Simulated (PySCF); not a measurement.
# CH2N2: core binding energies at several levels of theory, part 2 of 3

PySCF 2.14.0. Atoms count from 0.

### 8 Core-electron binding energies: TPSS, X2C

The job: settings as JSON, then the geometry in Å.

```
{"job": {"kind": "xps", "xc": "TPSS"}, "charge": 0, "multiplicity": 1}
N      1.682947    -0.168874    -0.918679
C      0.693148    -0.069368    -0.318339
N     -0.413823     0.042623     0.419370
H     -0.904234     0.927930     0.351556
H     -1.025052    -0.766855     0.426191
```

Level: delta-SCF UKS TPSS, pcX-2 on the ionised atom, pcseg-1 elsewhere, spin-free X2C.

The log of the run:

```text
ground state, core basis on atom 0 (N), 83 functions
  cycle   1  E = -148.80961646  |g| = 5.58e-01
  cycle   2  E = -148.31787633  |g| = 1.50e+00
  cycle   3  E = -148.87313773  |g| = 2.20e-01
  cycle   4  E = -148.88356366  |g| = 5.07e-02
  cycle   5  E = -148.88394803  |g| = 2.45e-02
  cycle   6  E = -148.88409234  |g| = 2.53e-03
  cycle   7  E = -148.88409346  |g| = 5.54e-04
  cycle   8  E = -148.88409270  |g| = 5.41e-05
  E(ground) = -148.88409732 Eh
hole in N 1s of atom 0
  cycle   1  E = -133.31811617  |g| = 1.86e+00
  cycle   2  E = -131.87106321  |g| = 2.46e+00
  cycle   3  E = -133.62071315  |g| = 9.54e-01
  cycle   4  E = -133.92343266  |g| = 4.12e-01
  cycle   5  E = -133.99924178  |g| = 5.07e-02
  cycle   6  E = -134.00025169  |g| = 2.26e-02
  cycle   7  E = -134.00044925  |g| = 1.30e-02
  cycle   8  E = -134.00052096  |g| = 2.69e-03
  cycle   9  E = -134.00052787  |g| = 1.02e-03
  cycle  10  E = -134.00052872  |g| = 2.42e-04
  E(ion) = -134.00051801 Eh   <S^2> = 0.7751   hole on atom = 1.000   binding energy = 405.003 eV
ground state, core basis on atom 1 (C), 83 functions
  cycle   1  E = -148.87733520  |g| = 4.23e-01
  cycle   2  E = -148.87339738  |g| = 1.42e-01
  cycle   3  E = -148.84166406  |g| = 4.03e-01
  cycle   4  E = -148.87773887  |g| = 1.50e-02
  cycle   5  E = -148.87779010  |g| = 2.90e-03
  cycle   6  E = -148.87779218  |g| = 9.41e-04
  cycle   7  E = -148.87779207  |g| = 1.51e-04
  E(ground) = -148.87778569 Eh
hole in C 1s of atom 1
  cycle   1  E = -137.58433586  |g| = 1.52e+00
  cycle   2  E = -136.40398245  |g| = 2.17e+00
  cycle   3  E = -137.54551065  |g| = 1.14e+00
  cycle   4  E = -137.98391382  |g| = 4.95e-01
  cycle   5  E = -138.08464530  |g| = 2.28e-01
  cycle   6  E = -138.10839676  |g| = 3.74e-02
  cycle   7  E = -138.10899685  |g| = 6.54e-03
  cycle   8  E = -138.10903083  |g| = 2.92e-03
  cycle   9  E = -138.10904504  |g| = 1.16e-03
  cycle  10  E = -138.10904749  |g| = 4.65e-04
  E(ion) = -138.10903482 Eh   <S^2> = 0.7775   hole on atom = 1.000   binding energy = 293.033 eV
ground state, core basis on atom 2 (N), 83 functions
  cycle   1  E = -148.88407478  |g| = 5.54e-01
  cycle   2  E = -148.88391680  |g| = 3.58e-02
  cycle   3  E = -148.88264359  |g| = 8.30e-02
  cycle   4  E = -148.88405985  |g| = 2.11e-02
  cycle   5  E = -148.88415715  |g| = 7.73e-04
  cycle   6  E = -148.88415762  |g| = 1.94e-04
  E(ground) = -148.88426997 Eh
hole in N 1s of atom 2
  cycle   1  E = -133.23622156  |g| = 1.87e+00
  cycle   2  E = -131.58501924  |g| = 2.64e+00
  cycle   3  E = -133.07041738  |g| = 1.33e+00
  cycle   4  E = -133.72143411  |g| = 6.46e-01
  cycle   5  E = -133.90268448  |g| = 9.88e-02
  cycle   6  E = -133.90596934  |g| = 3.35e-02
  cycle   7  E = -133.90641600  |g| = 1.23e-02
  cycle   8  E = -133.90648535  |g| = 1.40e-03
  cycle   9  E = -133.90648611  |g| = 3.70e-04
  E(ion) = -133.90661569 Eh   <S^2> = 0.7584   hole on atom = 1.000   binding energy = 407.563 eV
```

Wall time 4.5 s (1 thread of Intel Xeon Platinum 8488C, shared host); peak memory 0.32 GiB.

The holes in one table. −ε is the ground-state orbital energy:

```tsv
hole	stands for	environment	ΔSCF (eV)	−ε (eV)	⟨S²⟩	measured (eV)
N1s on N0	N0	nitrile nitrogen	405.00	383.4	0.775	–
C1s on C1	C1	nitrile carbon	293.03	273.3	0.777	293.50
N1s on N2	N2	nitrogen bonded to C, 2 H	407.56	385.7	0.758	–
```

Measured: gas; Qian, Crumlin, Prendergast, Phys. Chem. Chem. Phys. 2022, 24, 2243.

### 9 Core holes by ΔSCF: HF, X2C

Settings changed since step 8:

```diff
@@ -1,2 +1,2 @@
-{"job": {"kind": "xps", "xc": "TPSS"}, "charge": 0, "multiplicity": 1}
+{"job": {"kind": "xps", "xc": "HF"}, "charge": 0, "multiplicity": 1}
 N      1.682947    -0.168874    -0.918679
```

Method: delta-SCF UKS HF, pcX-2 on the ionised atom, pcseg-1 elsewhere, spin-free X2C.

The log of the run:

```text
ground state, core basis on atom 0 (N), 83 functions
  cycle   1  E = -147.87875356  |g| = 5.82e-01
  cycle   2  E = -147.91765703  |g| = 5.42e-01
  cycle   3  E = -147.97773390  |g| = 5.37e-02
  cycle   4  E = -147.97922532  |g| = 1.86e-02
  cycle   5  E = -147.97942465  |g| = 6.64e-03
  cycle   6  E = -147.97945776  |g| = 2.77e-03
  cycle   7  E = -147.97946417  |g| = 1.15e-03
  cycle   8  E = -147.97946602  |g| = 5.72e-04
  cycle   9  E = -147.97946642  |g| = 2.09e-04
  E(ground) = -147.97946642 Eh
hole in N 1s of atom 0
  cycle   1  E = -132.40835418  |g| = 1.82e+00
  cycle   2  E = -132.67759335  |g| = 1.20e+00
  cycle   3  E = -133.07753752  |g| = 2.06e-01
  cycle   4  E = -133.09336625  |g| = 4.96e-02
  cycle   5  E = -133.09511755  |g| = 2.52e-02
  cycle   6  E = -133.09697204  |g| = 1.90e-02
  cycle   7  E = -133.09903608  |g| = 1.19e-02
  cycle   8  E = -133.09984200  |g| = 4.80e-03
  cycle   9  E = -133.09989192  |g| = 2.39e-03
  cycle  10  E = -133.09990770  |g| = 1.46e-03
  cycle  11  E = -133.09991801  |g| = 7.35e-04
  cycle  12  E = -133.09991992  |g| = 3.01e-04
  E(ion) = -133.09991992 Eh   <S^2> = 0.9357   hole on atom = 1.000   binding energy = 404.893 eV
ground state, core basis on atom 1 (C), 83 functions
  cycle   1  E = -147.97391029  |g| = 3.55e-02
  cycle   2  E = -147.97403772  |g| = 1.97e-02
  cycle   3  E = -147.97411023  |g| = 6.53e-03
  cycle   4  E = -147.97411981  |g| = 5.83e-04
  cycle   5  E = -147.97411993  |g| = 2.15e-04
  E(ground) = -147.97411993 Eh
hole in C 1s of atom 1
  cycle   1  E = -136.66384799  |g| = 1.49e+00
  cycle   2  E = -136.87076268  |g| = 9.61e-01
  cycle   3  E = -137.14698331  |g| = 2.82e-01
  cycle   4  E = -137.17705673  |g| = 6.96e-02
  cycle   5  E = -137.18010865  |g| = 3.06e-02
  cycle   6  E = -137.18177283  |g| = 2.80e-02
  cycle   7  E = -137.18472975  |g| = 2.66e-02
  cycle   8  E = -137.18929815  |g| = 2.47e-02
  cycle   9  E = -137.19746430  |g| = 1.13e-02
  cycle  10  E = -137.19691333  |g| = 1.37e-02
  cycle  11  E = -137.19804615  |g| = 4.36e-03
  cycle  12  E = -137.19811846  |g| = 1.02e-03
  cycle  13  E = -137.19811880  |g| = 6.33e-04
  cycle  14  E = -137.19811857  |g| = 6.93e-04
  cycle  15  E = -137.19812082  |g| = 8.59e-05
  E(ion) = -137.19812082 Eh   <S^2> = 1.3590   hole on atom = 1.000   binding energy = 293.230 eV
ground state, core basis on atom 2 (N), 83 functions
  cycle   1  E = -147.97893330  |g| = 3.09e-02
  cycle   2  E = -147.97903023  |g| = 6.07e-03
  cycle   3  E = -147.97903847  |g| = 3.02e-03
  cycle   4  E = -147.97904053  |g| = 7.83e-04
  cycle   5  E = -147.97904078  |g| = 4.34e-04
  E(ground) = -147.97904078 Eh
hole in N 1s of atom 2
  cycle   1  E = -132.33722644  |g| = 1.84e+00
  cycle   2  E = -132.74095932  |g| = 9.72e-01
  cycle   3  E = -132.98952439  |g| = 1.72e-01
  cycle   4  E = -132.99804285  |g| = 8.85e-02
  cycle   5  E = -133.00140552  |g| = 1.64e-02
  cycle   6  E = -133.00172861  |g| = 7.88e-03
  cycle   7  E = -133.00183279  |g| = 2.67e-03
  cycle   8  E = -133.00184720  |g| = 1.21e-03
  cycle   9  E = -133.00185152  |g| = 9.32e-04
  cycle  10  E = -133.00185590  |g| = 7.82e-04
  cycle  11  E = -133.00186212  |g| = 6.06e-04
  cycle  12  E = -133.00186560  |g| = 5.34e-04
  cycle  13  E = -133.00186816  |g| = 4.91e-04
  E(ion) = -133.00186816 Eh   <S^2> = 0.7741   hole on atom = 1.000   binding energy = 407.550 eV
```

Run time: 1.8 s. Hardware: 1 thread of Intel Xeon Platinum 8488C, shared host; peak memory 0.32 GiB.

Binding energies by hole, beside the orbital energy of the ground state; the difference holds orbital relaxation and, for a density functional, its self-interaction error:

```tsv
hole	stands for	environment	ΔSCF (eV)	−ε (eV)	⟨S²⟩	measured (eV)
N1s on N0	N0	nitrile nitrogen	404.89 (doubtful)	423.7	0.936	–
C1s on C1	C1	nitrile carbon	293.23 (doubtful)	307.8	1.359	293.50
N1s on N2	N2	nitrogen bonded to C, 2 H	407.55	425.6	0.774	–
```

Measured: gas; Qian, Crumlin, Prendergast, Phys. Chem. Chem. Phys. 2022, 24, 2243.

Doubtful: the ion did not converge, its hole moved, or its ⟨S²⟩ is well above 0.75.

### 10 Core-electron binding energies: CAM-B3LYP, X2C

Settings changed since step 9:

```diff
@@ -1,2 +1,2 @@
-{"job": {"kind": "xps", "xc": "HF"}, "charge": 0, "multiplicity": 1}
+{"job": {"kind": "xps", "xc": "CAM-B3LYP"}, "charge": 0, "multiplicity": 1}
 N      1.682947    -0.168874    -0.918679
```

Level: delta-SCF UKS CAM-B3LYP, pcX-2 on the ionised atom, pcseg-1 elsewhere, spin-free X2C.

The log of the run:

```text
ground state, core basis on atom 0 (N), 83 functions
  cycle   1  E = -148.70806977  |g| = 5.81e-01
  cycle   2  E = -148.54529038  |g| = 1.08e+00
  cycle   3  E = -148.79461450  |g| = 5.54e-02
  cycle   4  E = -148.79509052  |g| = 3.25e-02
  cycle   5  E = -148.79531182  |g| = 6.89e-03
  cycle   6  E = -148.79532342  |g| = 2.00e-03
  cycle   7  E = -148.79532544  |g| = 5.69e-04
  cycle   8  E = -148.79532490  |g| = 1.07e-04
  E(ground) = -148.79538177 Eh
hole in N 1s of atom 0
  cycle   1  E = -133.22557182  |g| = 1.85e+00
  cycle   2  E = -132.72978348  |g| = 1.96e+00
  cycle   3  E = -133.80927563  |g| = 5.07e-01
  cycle   4  E = -133.89228728  |g| = 1.65e-01
  cycle   5  E = -133.90350247  |g| = 2.15e-02
  cycle   6  E = -133.90373244  |g| = 1.11e-02
  cycle   7  E = -133.90383240  |g| = 4.85e-03
  cycle   8  E = -133.90389929  |g| = 2.28e-03
  cycle   9  E = -133.90391769  |g| = 6.76e-04
  cycle  10  E = -133.90391842  |g| = 1.07e-04
  E(ion) = -133.90397107 Eh   <S^2> = 0.7770   hole on atom = 1.000   binding energy = 405.216 eV
ground state, core basis on atom 1 (C), 83 functions
  cycle   1  E = -148.78910138  |g| = 5.17e-02
  cycle   2  E = -148.78886630  |g| = 4.52e-02
  cycle   3  E = -148.78915934  |g| = 2.43e-02
  cycle   4  E = -148.78927907  |g| = 2.73e-03
  cycle   5  E = -148.78927950  |g| = 3.47e-04
  E(ground) = -148.78929874 Eh
hole in C 1s of atom 1
  cycle   1  E = -137.48515576  |g| = 1.51e+00
  cycle   2  E = -137.10284839  |g| = 1.64e+00
  cycle   3  E = -137.84444799  |g| = 6.38e-01
  cycle   4  E = -137.98197463  |g| = 2.09e-01
  cycle   5  E = -138.00032580  |g| = 5.80e-02
  cycle   6  E = -138.00179894  |g| = 8.97e-03
  cycle   7  E = -138.00195828  |g| = 5.57e-03
  cycle   8  E = -138.00210694  |g| = 2.76e-03
  cycle   9  E = -138.00215612  |g| = 1.03e-03
  cycle  10  E = -138.00216127  |g| = 3.84e-04
  E(ion) = -138.00218058 Eh   <S^2> = 0.7849   hole on atom = 1.000   binding energy = 293.532 eV
ground state, core basis on atom 2 (N), 83 functions
  cycle   1  E = -148.79518000  |g| = 5.73e-02
  cycle   2  E = -148.79520747  |g| = 1.56e-02
  cycle   3  E = -148.79518877  |g| = 1.80e-02
  cycle   4  E = -148.79525105  |g| = 3.59e-03
  cycle   5  E = -148.79525419  |g| = 2.54e-04
  E(ground) = -148.79540040 Eh
hole in N 1s of atom 2
  cycle   1  E = -133.15039670  |g| = 1.86e+00
  cycle   2  E = -132.95535632  |g| = 1.73e+00
  cycle   3  E = -133.71807170  |g| = 4.92e-01
  cycle   4  E = -133.76705558  |g| = 3.37e-01
  cycle   5  E = -133.81397172  |g| = 2.49e-02
  cycle   6  E = -133.81424307  |g| = 5.15e-03
  cycle   7  E = -133.81426104  |g| = 1.59e-03
  cycle   8  E = -133.81426406  |g| = 3.84e-04
  E(ion) = -133.81439042 Eh   <S^2> = 0.7579   hole on atom = 1.000   binding energy = 407.654 eV
```

Wall time 4.7 s (1 thread of Intel Xeon Platinum 8488C, shared host); peak memory 0.36 GiB.

Binding energies by hole, beside the orbital energy of the ground state; the difference holds orbital relaxation and, for a density functional, its self-interaction error:

```tsv
hole	stands for	environment	ΔSCF (eV)	−ε (eV)	⟨S²⟩	measured (eV)
N1s on N0	N0	nitrile nitrogen	405.22	391.5	0.777	–
C1s on C1	C1	nitrile carbon	293.53	280.7	0.785	293.50
N1s on N2	N2	nitrogen bonded to C, 2 H	407.65	393.6	0.758	–
```

Measured: gas; Qian, Crumlin, Prendergast, Phys. Chem. Chem. Phys. 2022, 24, 2243.

### 11 X-ray photoelectron lines: SCAN, X2C

Settings changed since step 10:

```diff
@@ -1,2 +1,2 @@
-{"job": {"kind": "xps", "xc": "CAM-B3LYP"}, "charge": 0, "multiplicity": 1}
+{"job": {"kind": "xps", "basis": "pcX-1"}, "charge": 0, "multiplicity": 1}
 N      1.682947    -0.168874    -0.918679
```

Method: delta-SCF UKS SCAN, pcX-1 on the ionised atom, pcseg-1 elsewhere, spin-free X2C.

The log of the run:

```text
ground state, core basis on atom 0 (N), 62 functions
  cycle   1  E = -148.69642442  |g| = 5.01e-01
  cycle   2  E = -148.37784643  |g| = 1.26e+00
  cycle   3  E = -148.74986499  |g| = 1.88e-01
  cycle   4  E = -148.75745266  |g| = 4.17e-02
  cycle   5  E = -148.75769728  |g| = 1.95e-02
  cycle   6  E = -148.75777719  |g| = 6.52e-03
  cycle   7  E = -148.75778691  |g| = 4.90e-04
  E(ground) = -148.76235385 Eh
hole in N 1s of atom 0
  cycle   1  E = -133.18968101  |g| = 1.84e+00
  cycle   2  E = -132.05222978  |g| = 2.24e+00
  cycle   3  E = -133.49715463  |g| = 9.40e-01
  cycle   4  E = -133.82037707  |g| = 3.19e-01
  cycle   5  E = -133.86558841  |g| = 5.61e-02
  cycle   6  E = -133.86654371  |g| = 4.54e-02
  cycle   7  E = -133.86750125  |g| = 1.10e-02
  cycle   8  E = -133.86761626  |g| = 4.48e-03
  cycle   9  E = -133.86767024  |g| = 2.53e-03
  cycle  10  E = -133.86767643  |g| = 3.24e-04
  E(ion) = -133.87302182 Eh   <S^2> = 0.8031   hole on atom = 1.000   binding energy = 405.159 eV
ground state, core basis on atom 1 (C), 62 functions
  cycle   1  E = -148.75262865  |g| = 6.71e-02
  cycle   2  E = -148.74546739  |g| = 1.89e-01
  cycle   3  E = -148.75352264  |g| = 1.18e-02
  cycle   4  E = -148.75355016  |g| = 5.79e-03
  cycle   5  E = -148.75355685  |g| = 9.02e-04
  cycle   6  E = -148.75355661  |g| = 1.51e-04
  E(ground) = -148.76147061 Eh
hole in C 1s of atom 1
  cycle   1  E = -137.44947341  |g| = 1.50e+00
  cycle   2  E = -136.49125756  |g| = 1.99e+00
  cycle   3  E = -137.43952808  |g| = 1.10e+00
  cycle   4  E = -137.88572553  |g| = 4.07e-01
  cycle   5  E = -137.95432645  |g| = 1.93e-01
  cycle   6  E = -137.97234185  |g| = 2.61e-02
  cycle   7  E = -137.97281628  |g| = 8.55e-03
  cycle   8  E = -137.97296923  |g| = 5.70e-03
  cycle   9  E = -137.97310105  |g| = 2.70e-03
  cycle  10  E = -137.97313228  |g| = 6.52e-04
  cycle  11  E = -137.97313291  |g| = 3.57e-04
  E(ion) = -137.97930645 Eh   <S^2> = 0.8210   hole on atom = 1.000   binding energy = 293.398 eV
ground state, core basis on atom 2 (N), 62 functions
  cycle   1  E = -148.75565725  |g| = 5.15e-02
  cycle   2  E = -148.75455324  |g| = 8.64e-02
  cycle   3  E = -148.75599717  |g| = 2.66e-02
  cycle   4  E = -148.75615260  |g| = 7.65e-03
  cycle   5  E = -148.75616471  |g| = 1.39e-03
  cycle   6  E = -148.75616473  |g| = 6.41e-05
  E(ground) = -148.76056636 Eh
hole in N 1s of atom 2
  cycle   1  E = -133.10795570  |g| = 1.85e+00
  cycle   2  E = -131.96193789  |g| = 2.31e+00
  cycle   3  E = -133.10671789  |g| = 1.19e+00
  cycle   4  E = -133.64355761  |g| = 5.41e-01
  cycle   5  E = -133.76985735  |g| = 8.07e-02
  cycle   6  E = -133.77223322  |g| = 2.02e-02
  cycle   7  E = -133.77243161  |g| = 5.08e-03
  cycle   8  E = -133.77244611  |g| = 1.27e-03
  cycle   9  E = -133.77244708  |g| = 3.06e-04
  E(ion) = -133.77643552 Eh   <S^2> = 0.7633   hole on atom = 1.000   binding energy = 407.739 eV
```

Run time: 2.8 s. Hardware: 1 thread of Intel Xeon Platinum 8488C, shared host; peak memory 0.36 GiB.

Binding energies by hole, beside the orbital energy of the ground state; the difference holds orbital relaxation and, for a density functional, its self-interaction error:

```tsv
hole	stands for	environment	ΔSCF (eV)	−ε (eV)	⟨S²⟩	measured (eV)
N1s on N0	N0	nitrile nitrogen	405.16	385.4	0.803	–
C1s on C1	C1	nitrile carbon	293.40	275.2	0.821	293.50
N1s on N2	N2	nitrogen bonded to C, 2 H	407.74	387.7	0.763	–
```

Measured: gas; Qian, Crumlin, Prendergast, Phys. Chem. Chem. Phys. 2022, 24, 2243.

### 12 Core-electron binding energies: SCAN, X2C

Settings changed since step 11:

```diff
@@ -1,2 +1,2 @@
-{"job": {"kind": "xps", "basis": "pcX-1"}, "charge": 0, "multiplicity": 1}
+{"job": {"kind": "xps", "basis": "cc-pCVTZ"}, "charge": 0, "multiplicity": 1}
 N      1.682947    -0.168874    -0.918679
```

Method: delta-SCF UKS SCAN, cc-pCVTZ on the ionised atom, pcseg-1 elsewhere, spin-free X2C.

The log of the run:

```text
ground state, core basis on atom 0 (N), 81 functions
  cycle   1  E = -148.72302868  |g| = 5.16e-01
  cycle   2  E = -148.38786769  |g| = 1.29e+00
  cycle   3  E = -148.77869871  |g| = 1.96e-01
  cycle   4  E = -148.78696809  |g| = 4.26e-02
  cycle   5  E = -148.78721388  |g| = 2.03e-02
  cycle   6  E = -148.78730161  |g| = 6.75e-03
  cycle   7  E = -148.78731173  |g| = 4.74e-04
  E(ground) = -148.79201002 Eh
hole in N 1s of atom 0
  cycle   1  E = -133.21400827  |g| = 1.84e+00
  cycle   2  E = -132.05296701  |g| = 2.26e+00
  cycle   3  E = -133.53810429  |g| = 9.26e-01
  cycle   4  E = -133.84590262  |g| = 3.32e-01
  cycle   5  E = -133.89521878  |g| = 5.11e-02
  cycle   6  E = -133.89608701  |g| = 3.89e-02
  cycle   7  E = -133.89678985  |g| = 1.13e-02
  cycle   8  E = -133.89690425  |g| = 4.46e-03
  cycle   9  E = -133.89695413  |g| = 2.65e-03
  cycle  10  E = -133.89696116  |g| = 4.01e-04
  E(ion) = -133.90235542 Eh   <S^2> = 0.8037   hole on atom = 1.000   binding energy = 405.168 eV
ground state, core basis on atom 1 (C), 81 functions
  cycle   1  E = -148.78015270  |g| = 2.13e-02
  cycle   2  E = -148.77976267  |g| = 4.56e-02
  cycle   3  E = -148.78021846  |g| = 1.09e-02
  cycle   4  E = -148.78024485  |g| = 1.92e-03
  cycle   5  E = -148.78024583  |g| = 7.20e-04
  cycle   6  E = -148.78024661  |g| = 2.06e-04
  E(ground) = -148.78823053 Eh
hole in C 1s of atom 1
  cycle   1  E = -137.47628696  |g| = 1.50e+00
  cycle   2  E = -136.50570699  |g| = 2.00e+00
  cycle   3  E = -137.49600235  |g| = 1.08e+00
  cycle   4  E = -137.91284578  |g| = 4.11e-01
  cycle   5  E = -137.98218399  |g| = 1.97e-01
  cycle   6  E = -138.00103054  |g| = 2.63e-02
  cycle   7  E = -138.00151328  |g| = 9.18e-03
  cycle   8  E = -138.00167697  |g| = 5.99e-03
  cycle   9  E = -138.00180732  |g| = 3.27e-03
  cycle  10  E = -138.00185483  |g| = 8.75e-04
  cycle  11  E = -138.00185595  |g| = 4.91e-04
  E(ion) = -138.00785846 Eh   <S^2> = 0.8251   hole on atom = 1.000   binding energy = 293.349 eV
ground state, core basis on atom 2 (N), 81 functions
  cycle   1  E = -148.78670083  |g| = 3.07e-02
  cycle   2  E = -148.78566844  |g| = 7.27e-02
  cycle   3  E = -148.78684842  |g| = 1.21e-02
  cycle   4  E = -148.78687580  |g| = 4.23e-03
  cycle   5  E = -148.78687840  |g| = 6.49e-04
  cycle   6  E = -148.78687991  |g| = 1.36e-04
  E(ground) = -148.79172125 Eh
hole in N 1s of atom 2
  cycle   1  E = -133.13368056  |g| = 1.85e+00
  cycle   2  E = -131.95304565  |g| = 2.34e+00
  cycle   3  E = -133.13412683  |g| = 1.19e+00
  cycle   4  E = -133.66640474  |g| = 5.53e-01
  cycle   5  E = -133.79927554  |g| = 8.23e-02
  cycle   6  E = -133.80170348  |g| = 2.07e-02
  cycle   7  E = -133.80190532  |g| = 5.57e-03
  cycle   8  E = -133.80192279  |g| = 1.39e-03
  cycle   9  E = -133.80192399  |g| = 3.48e-04
  E(ion) = -133.80622818 Eh   <S^2> = 0.7637   hole on atom = 1.000   binding energy = 407.776 eV
```

It took 3.8 s on 1 thread of Intel Xeon Platinum 8488C, shared host; peak memory 0.36 GiB.

The holes in one table. −ε is the ground-state orbital energy:

```tsv
hole	stands for	environment	ΔSCF (eV)	−ε (eV)	⟨S²⟩	measured (eV)
N1s on N0	N0	nitrile nitrogen	405.17	385.6	0.804	–
C1s on C1	C1	nitrile carbon	293.35	275.2	0.825	293.50
N1s on N2	N2	nitrogen bonded to C, 2 H	407.78	387.8	0.764	–
```

Measured: gas; Qian, Crumlin, Prendergast, Phys. Chem. Chem. Phys. 2022, 24, 2243.

(Continued in part 3 of 3.)
